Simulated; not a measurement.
# BH4 (doublet): from Hartree-Fock to the top rungs at distance B1–H4 along a hydrogen transfer = 1.339 Å, 6-31G, part 2 of 2

Gaussian basis; 6-31G, core rule «outside noble gas», up to 1 orbitals frozen. Earlier steps stand in the parts before.

### 14 CASSCF and MRCISD+Q, 7 electrons in 8 orbitals

in.yaml reads:

```yaml
crystal:
  periodic: [false, false, false]
  atoms:
    - {symbol: B, position_ang: [-0.176189, 0.000000, 0.000000]}
    - {symbol: H, position_ang: [-0.772923, 1.033571, 0.000000]}
    - {symbol: H, position_ang: [-0.772922, -1.033571, 0.000000]}
    - {symbol: H, position_ang: [1.162811, 0.000000, 0.000000]}
    - {symbol: H, position_ang: [2.272811, 0.000000, 0.000000]}
basis:
  gaussian: {orbitals: 6-31G}
magnetization: {spin_polarized: false, initial_magnetization: 1}
correlation: {method: fic_mrcisd_q, electrons: outside_noble_gas, active_space: {window: {electrons: 7, orbitals: 8}, shells: [{species: B, l: s, shell: 2}, {species: B, l: p, shell: 2}, {species: H, l: s, shell: 1}]}}
```

On the command line:

```console
$ dft run in.yaml --threads 1 --pin off --events-out ev --progress --plain --max-ram 2393MiB
```

The log of the run, shortened:

```text
Functional definition: HF
  name "HF"
  cite "Fock, Z. Phys. 61, 126 (1930) doi:10.1007/BF01340294"
  parent pbe
[...]
385 factors; integrals over basis functions are off by at most 7.1e-8 eV
[...]
mean field -730.34260917 eV, -26.8395958430 hartree, gradient 2.0e-6 eV, S^2 0.750000; 3 other end points of the search recorded, 0 dependent functions left out
reference -730.34260917 eV, -26.8395958430 hartree; 5, 4 occupied and 12, 13 virtual orbitals, 385 factors
state -731.91734817 eV, -26.8974664337 hartree
contracted CI cycle   1: correlation 0.00000000 eV, 0.0000000000 hartree, residual 6.13e0 eV
contracted CI cycle   2: correlation -0.67363609 eV, -0.0247556695 hartree, residual 1.45e0 eV
contracted CI cycle   3: correlation -0.71029588 eV, -0.0261028923 hartree, residual 2.64e-1 eV
contracted CI cycle   4: correlation -0.71163546 eV, -0.0261521210 hartree, residual 6.46e-2 eV
contracted CI cycle   5: correlation -0.71170018 eV, -0.0261544991 hartree, residual 1.26e-2 eV
contracted CI cycle   6: correlation -0.71170274 eV, -0.0261545931 hartree, residual 2.81e-3 eV
contracted CI cycle   7: correlation -0.71170285 eV, -0.0261545974 hartree, residual 6.08e-4 eV
state -731.91734817 eV, -26.8974664337 hartree; corrected -732.63937126 eV, -26.9240002931 hartree
Total energy: -732.63937126 eV, -26.9240002931 hartree
Checks for a lower state left out: starts, orbital_swaps
```

Wall time 2.2 s (1 thread of Arm Neoverse V2, shared host).

From the report: 990 determinants; active occupations 1.98, 1.98, 1.97, 1.00, 0.03, 0.02, 0.02, 0.01.

### 15 CASSCF and NEVPT2, 7 electrons in 8 orbitals

Changes to in.yaml since step 14:

```diff
@@ -11,2 +11,2 @@
 magnetization: {spin_polarized: false, initial_magnetization: 1}
-correlation: {method: fic_mrcisd_q, electrons: outside_noble_gas, active_space: {window: {electrons: 7, orbitals: 8}, shells: [{species: B, l: s, shell: 2}, {species: B, l: p, shell: 2}, {species: H, l: s, shell: 1}]}}
+correlation: {method: sc_nevpt2, electrons: outside_noble_gas, active_space: {window: {electrons: 7, orbitals: 8}, shells: [{species: B, l: s, shell: 2}, {species: B, l: p, shell: 2}, {species: H, l: s, shell: 1}]}}
```

Same command.

The log of the run:

```text
Functional definition: HF
  name "HF"
  cite "Fock, Z. Phys. 61, 126 (1930) doi:10.1007/BF01340294"
  parent pbe
  exchange = exact_x
  correlation = 0
385 factors; integrals over basis functions are off by at most 7.1e-8 eV
mean field evaluation 1: about -729.4950 eV, gradient 9.3e0 eV
mean field evaluation 2: about -729.4906 eV, gradient 9.3e0 eV
mean field evaluation 4: about -730.2946 eV, gradient 1.2e0 eV
mean field evaluation 8: about -730.3426 eV, gradient 2.5e-2 eV
mean field evaluation 16: about -727.6843 eV, gradient 3.7e-3 eV
mean field evaluation 32: about -727.6819 eV, gradient 5.3e-5 eV
mean field -730.34260917 eV, -26.8395958430 hartree, gradient 2.0e-6 eV, S^2 0.750000; 3 other end points of the search recorded, 0 dependent functions left out
reference -730.34260917 eV, -26.8395958430 hartree; 5, 4 occupied and 12, 13 virtual orbitals, 385 factors
state -731.91734817 eV, -26.8974664337 hartree
state -731.91734817 eV, -26.8974664337 hartree; corrected -732.45368590 eV, -26.9171764818 hartree
Total energy: -732.45368590 eV, -26.9171764818 hartree
Checks for a lower state left out: starts, orbital_swaps
```

It took 1.6 s on 1 thread of Arm Neoverse V2, shared host.

From the report: 990 determinants; active occupations 1.98, 1.98, 1.97, 1.00, 0.03, 0.02, 0.02, 0.01.

### 16 Full CI

Changes to in.yaml since step 15:

```diff
@@ -11,2 +11,2 @@
 magnetization: {spin_polarized: false, initial_magnetization: 1}
-correlation: {method: sc_nevpt2, electrons: outside_noble_gas, active_space: {window: {electrons: 7, orbitals: 8}, shells: [{species: B, l: s, shell: 2}, {species: B, l: p, shell: 2}, {species: H, l: s, shell: 1}]}}
+correlation: {method: fci, electrons: outside_noble_gas}
```

Launched as before.

The log of the run, shortened:

```text
Functional definition: HF
  name "HF"
  cite "Fock, Z. Phys. 61, 126 (1930) doi:10.1007/BF01340294"
  parent pbe
[...]
385 factors; integrals over basis functions are off by at most 7.1e-8 eV
[...]
mean field -730.34260917 eV, -26.8395958430 hartree, gradient 2.0e-6 eV, S^2 0.750000; 3 other end points of the search recorded, 0 dependent functions left out
determinant -730.34260917 eV, -26.8395958430 hartree, with singles and doubles -732.60521726 eV, -26.9227451567 hartree
determinant -727.68193944 eV, -26.7418180340 hartree, with singles and doubles -730.51860680 eV, -26.8460636368 hartree
1 core orbitals not correlated: weight in the atoms' cores, before any rotation towards them, 1.000 or more for the frozen orbitals, at most 0.000 for the correlated occupied ones
reference -730.34260917 eV, -26.8395958430 hartree; 4, 3 occupied and 12, 13 virtual orbitals, 385 factors
state -732.64512454 eV, -26.9242117223 hartree
Total energy: -732.64512454 eV, -26.9242117223 hartree
```

Wall time 1.7 s (1 thread of Arm Neoverse V2, shared host).

From the report: 272,520 determinants, symmetry A1.

### 17 How many determinants matter

Natural occupations of the FCI state about the gap (report; correlated orbitals 1 to 10): 1.972, 1.969, 1.964, 0.998, 0.027, 0.019, 0.019, 0.010, 0.006, 0.005. The count of effectively unpaired electrons, Σ n²(2 − n)², is 1.02; a single determinant of this spin has 1.

### 18 The ladder

The yardstick is full CI for this spin, exact in this basis with these frozen cores. Rows without a time come out of other runs: HF, MP2 and CCSD of CCSD(T), CCSDT of CCSDT(Q), CASSCF and MRCISD of the multireference runs.

Differences are taken before rounding.

```csv
method,energy from the lowest RHF (kJ/mol),from FCI (kJ/mol),time
RHF,0.0,+222.2,
UHF,-13.5,+208.7,
RMP2,-164.5,+57.7,
UMP2,-166.1,+56.1,
CISD,-212.1,+10.1,0.3 s
RCCSD,-218.3,+3.8,
UCCSD,-218.5,+3.7,
RCCSD(T),-221.1,+1.0,0.3 s
UCCSD(T),-221.1,+1.0,0.27 s
BCCD(T),-221.1,+1.0,0.36 s
RCCSDT,-222.1,+0.1,
UCCSDT,-222.1,+0.1,
CISDTQ,-222.0,+0.1,0.9 s
RCCSDT(Q),-222.1,0.0,1.7 s
UCCSDT(Q),-222.1,0.0,1.6 s
RCCSDTQ,-222.2,0.0,9 s
UCCSDTQ,-222.2,0.0,9 s
CASSCF pair,-53.0,+169.2,
NEVPT2 pair,-179.6,+42.6,0.21 s
CASSCF valence,-151.9,+70.2,
NEVPT2 valence,-203.7,+18.5,1.6 s
MRCISD valence,-220.6,+1.6,
MRCISD+Q valence,-221.6,+0.6,2.2 s
FCI,-222.2,0,1.7 s
```

Among the levels timed on like hardware and quicker than the yardstick, those that no quicker one beats, quickest first: NEVPT2 pair (0.21 s, +42.6 kJ/mol); UCCSD(T) (0.27 s, +1.0 kJ/mol); BCCD(T) (0.36 s, +1.0 kJ/mol); CISDTQ (0.9 s, +0.1 kJ/mol); UCCSDT(Q) (1.6 s, 0.0 kJ/mol). Runs this short are mostly start-up, so their order is noise.

Not comparable, so not listed: CASSCF and MRCISD+Q, 3 electrons in 3 orbitals (they don't share determinant, frozen orbitals or solution with the rows shown, or repeat one).

### 19 What came out

What follows sums up all 2 parts.

| quantity | value |
| --- | --- |
| FCI below the RHF energy | -2.3025 eV |
| RMP2 from FCI | +57.7 kJ/mol |
| UMP2 from FCI | +56.1 kJ/mol |
| RCCSD from FCI | +3.8 kJ/mol |
| RCCSD(T) from FCI | +1.0 kJ/mol |
| UCCSD(T) from FCI | +1.0 kJ/mol |
| RCCSDT(Q) from FCI | 0.0 kJ/mol |
| UCCSDT(Q) from FCI | 0.0 kJ/mol |
| NEVPT2 pair from FCI | +42.6 kJ/mol |
| NEVPT2 valence from FCI | +18.5 kJ/mol |
| MRCISD+Q valence from FCI | +0.6 kJ/mol |
| levels within 1 kcal/mol (43 meV) | RCCSD, UCCSD, RCCSD(T), UCCSD(T), BCCD(T), RCCSDT, UCCSDT, CISDTQ, RCCSDT(Q), UCCSDT(Q), RCCSDTQ, UCCSDTQ, MRCISD valence, MRCISD+Q valence |
| T1 diagnostic | 0.023 |
| effectively unpaired electrons | 1.02 |

In words: RCCSD(T) misses by +1.0 kJ/mol, 0.5 % of the correlation energy. One determinant dominates. Of the multireference levels listed MRCISD+Q valence comes nearest in total energy (+0.6 kJ/mol), which doesn't show that its space is the better one. These misses are within one basis, not against nature; the frozen cores of restricted and unrestricted runs differ, which can shift their rows.
